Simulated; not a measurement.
# Computed properties of PtS

PtS:
```xyz
4
Lattice="3.5318 0.0000 0.0000 0.0000 3.5318 0.0000 0.0000 0.0000 6.1115" Properties=species:S:1:pos:R:3 pbc="T T T"
Pt     1.7659     0.0000     3.0557
Pt     0.0000     1.7659     0.0000
S      0.0000     0.0000     4.5836
S      0.0000     0.0000     1.5279
```

Space group P4_2/mmc (No. 131); conventional cell a = 3.5318 Å, b = 3.5318 Å, c = 6.1115 Å, α = 90.00°, β = 90.00°, γ = 90.00°.

Method: PBE (plane waves, PAW). The cell and atoms are relaxed at this level. Other levels are named where they apply.

### Cell and energy

```yaml
volume_per_atom: 19.06 Å³
density: 9.90 g/cm³
Formation energy from the elements (no fitted shifts): -0.44 eV/atom
```

### Electronic structure

```yaml
band_gap: 0.41 eV (direct)
valence_band_maximum: at M
conduction_band_minimum: at M
```

Measured values beside these (the calculation is for a static lattice, so differences also hold thermal and zero-point effects unless the basis says static lattice):

```tsv
quantity	measured	PBE	basis and source
gap (eV)	0.80	0.41 (no spin–orbit coupling)	room temperature; as given in M. J. van Setten, M. Giantomassi, X. Gonze et al., Physical review. B. (2017), arXiv:1709.07349
```

The workflow started from a Materials Project entry (that database holds measured and hypothetical structures alike); the Crystallography Open Database files this formula in space group No. 131, but the cells were not matched. Its standing as an ambient phase is unchecked. The cell was relaxed with PBE under the symmetry of its start; whether a distortion lowers the energy is not shown. No spin polarisation was allowed. The references are the lowest solids computed at this level, not always the standard phases. Spin–orbit coupling is left out wherever it is not named.

Potentials: the earlier of the program's two PAW sets.
